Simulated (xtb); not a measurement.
xtb input (GFN2-xTB):

```bash
xtb mol.xyz --gfn 2 --sp --chrg -1 --uhf 1
```
mol.xyz:
```
4

B      0.00000000    -0.00000000    -0.00000000
Cl     0.00508444     1.74500655    -0.02473757
Cl     1.50850421    -0.87734968    -0.01892724
Cl    -1.51358865    -0.86765687     0.04366481
```

Output:

```
-----------------------------------------------------------
     |                   =====================                   |
     |                           x T B                           |
     |                   =====================                   |
     |                         S. Grimme                         |
     |          Mulliken Center for Theoretical Chemistry        |
     |                    University of Bonn                     |
      -----------------------------------------------------------

   xtb is free software: you can redistribute it and/or modify it under
   the terms of the GNU Lesser General Public License as published by
   the Free Software Foundation, either version 3 of the License, or
   (at your option) any later version.

   xtb is distributed in the hope that it will be useful,
   but WITHOUT ANY WARRANTY; without even the implied warranty of
   MERCHANTABILITY or FITNESS FOR A PARTICULAR PURPOSE.  See the
   GNU Lesser General Public License for more details.

   Cite this work as:
   * C. Bannwarth, E. Caldeweyher, S. Ehlert, A. Hansen, P. Pracht,
     J. Seibert, S. Spicher, S. Grimme, WIREs Comput. Mol. Sci., 2020, 11,
     e01493. DOI: 10.1002/wcms.1493

   for GFN2-xTB:
   * C. Bannwarth, S. Ehlert and S. Grimme., J. Chem. Theory Comput., 2019,
     15, 1652-1671. DOI: 10.1021/acs.jctc.8b01176
   for GFN1-xTB:
   * S. Grimme, C. Bannwarth, P. Shushkov, J. Chem. Theory Comput., 2017,
     13, 1989-2009. DOI: 10.1021/acs.jctc.7b00118
   for GFN0-xTB:
   * P. Pracht, E. Caldeweyher, S. Ehlert, S. Grimme, ChemRxiv, 2019, preprint.
     DOI: 10.26434/chemrxiv.8326202.v1
   for GFN-FF:
   * S. Spicher and S. Grimme, Angew. Chem. Int. Ed., 2020, 59, 15665-15673.
     DOI: 10.1002/anie.202004239

   for ALPB and GBSA implicit solvation:
   * S. Ehlert, M. Stahn, S. Spicher, S. Grimme, J. Chem. Theory Comput.,
     2021, 17, 4250-4261. DOI: 10.1021/acs.jctc.1c00471

   for ddCOSMO and CPCM-X implicit solvation:
   * M. Stahn, S. Ehlert, S. Grimme, J. Phys. Chem. A,
     2023, XX, XXXX-XXXX. DOI: 10.1021/acs.jpca.3c04382

   for DFT-D4:
   * E. Caldeweyher, C. Bannwarth and S. Grimme, J. Chem. Phys., 2017,
     147, 034112. DOI: 10.1063/1.4993215
   * E. Caldeweyher, S. Ehlert, A. Hansen, H. Neugebauer, S. Spicher,
     C. Bannwarth and S. Grimme, J. Chem. Phys., 2019, 150, 154122.
     DOI: 10.1063/1.5090222
   * E. Caldeweyher, J.-M. Mewes, S. Ehlert and S. Grimme, Phys. Chem. Chem. Phys.
     2020, 22, 8499-8512. DOI: 10.1039/D0CP00502A

   for sTDA-xTB:
   * S. Grimme and C. Bannwarth, J. Chem. Phys., 2016, 145, 054103.
     DOI: 10.1063/1.4959605

   in the mass-spec context:
   * V. Asgeirsson, C. Bauer and S. Grimme, Chem. Sci., 2017, 8, 4879.
[...]
             Fermi-level           -0.0531190 Eh           -1.4454 eV

 SCC (total)                   0 d,  0 h,  0 min,  0.003 sec
 SCC setup                      ...        0 min,  0.000 sec (  1.902%)
 Dispersion                     ...        0 min,  0.000 sec (  0.785%)
 classical contributions        ...        0 min,  0.000 sec (  0.328%)
 integral evaluation            ...        0 min,  0.001 sec ( 19.825%)
 iterations                     ...        0 min,  0.002 sec ( 48.832%)
 molecular gradient             ...        0 min,  0.001 sec ( 26.180%)
 printout                       ...        0 min,  0.000 sec (  1.951%)

         :::::::::::::::::::::::::::::::::::::::::::::::::::::
         ::                     SUMMARY                     ::
         :::::::::::::::::::::::::::::::::::::::::::::::::::::
         :: total energy             -15.133295694327 Eh    ::
         :: gradient norm              0.052259059594 Eh/a0 ::
         :: HOMO-LUMO gap              3.353319665850 eV    ::
         ::.................................................::
         :: SCC energy               -15.150138842486 Eh    ::
         :: -> isotropic ES            0.160379181893 Eh    ::
         :: -> anisotropic ES         -0.013133630242 Eh    ::
         :: -> anisotropic XC         -0.012649787422 Eh    ::
         :: -> dispersion             -0.003523065819 Eh    ::
         :: repulsion energy           0.016843148160 Eh    ::
         :: add. restraining           0.000000000000 Eh    ::
         :: total charge              -1.000000000000 e     ::
         :::::::::::::::::::::::::::::::::::::::::::::::::::::

           -------------------------------------------------
          |                Property Printout                |
           -------------------------------------------------

    * Orbital Energies and Occupations

         #    Occupation            Energy/Eh            Energy/eV
      -------------------------------------------------------------
         1        2.0000           -0.8828025             -24.0223
         2        2.0000           -0.8812553             -23.9802
         3        2.0000           -0.8812553             -23.9802
         4        2.0000           -0.3458530              -9.4111
         5        2.0000           -0.3002460              -8.1701
         6        2.0000           -0.3002460              -8.1701
         7        2.0000           -0.2857265              -7.7750
         8        2.0000           -0.2582193              -7.0265
         9        2.0000           -0.2582193              -7.0265
        10        2.0000           -0.2530861              -6.8868
        11        2.0000           -0.2530861              -6.8868
        12        2.0000           -0.2494497              -6.7879
Note: The following floating-point exceptions are signalling: IEEE_UNDERFLOW_FLAG IEEE_DENORMAL
normal termination of xtb
        13        1.0000           -0.0287529              -0.7824 (HOMO)
        14                          0.0944793               2.5709 (LUMO)
        15                          0.1534834               4.1765
        16                          0.1534834               4.1765
        17                          0.2048932               5.5754
        18                          0.2049210               5.5762
        19                          0.2049210               5.5762
        20                          0.2049361               5.5766
        21                          0.2049958               5.5782
        22                          0.2049958               5.5782
        23                          0.2061810               5.6105
        24                          0.2061810               5.6105
       ...                                ...                  ...
        31                          0.5613214              15.2743
      -------------------------------------------------------------
                  HL-Gap            0.1232322 Eh            3.3533 eV
             Fermi-level           -0.0531190 Eh           -1.4454 eV

     #   Z          covCN         q      C6AA      α(0)
     1   5 B        2.467     0.361    18.577     7.646
     2  17 Cl       0.944    -0.454   114.081    16.340
     3  17 Cl       0.944    -0.454   114.081    16.340
     4  17 Cl       0.944    -0.454   114.081    16.340

 Mol. C6AA /au·bohr⁶  :       1319.592322
 Mol. C8AA /au·bohr⁸  :      54762.818289
 Mol. α(0) /au        :         56.667364

Wiberg/Mayer (AO) data.
largest (>0.10) Wiberg bond orders for each atom

 ---------------------------------------------------------------------------
     #   Z sym  total        # sym  WBO       # sym  WBO       # sym  WBO
 ---------------------------------------------------------------------------
     1   5 B    2.575 --     3 Cl   0.858     2 Cl   0.858     4 Cl   0.858
     2  17 Cl   0.915 --     1 B    0.858
     3  17 Cl   0.915 --     1 B    0.858
     4  17 Cl   0.915 --     1 B    0.858
 ---------------------------------------------------------------------------

Topologies differ in total number of bonds
Writing topology from bond orders to xtbtopo.mol

molecular dipole:
                 x           y           z       tot (Debye)
 q only:        0.000      -0.000      -0.000
   full:       -0.000       0.000       0.000       0.000
molecular quadrupole (traceless):
                xx          xy          yy          xz          yz          zz
 q only:       -3.695       0.003      -3.698       0.230       0.157       7.393
  q+dip:       -5.684       0.005      -5.688       0.354       0.241      11.372
   full:       -5.145       0.005      -5.149       0.321       0.218      10.294

           -------------------------------------------------
          | TOTAL ENERGY              -15.133295694327 Eh   |
          | GRADIENT NORM               0.052259059594 Eh/α |
          | HOMO-LUMO GAP               3.353319665850 eV   |
           -------------------------------------------------

------------------------------------------------------------------------
------------------------------------------------------------------------
 total:
 SCF:
```
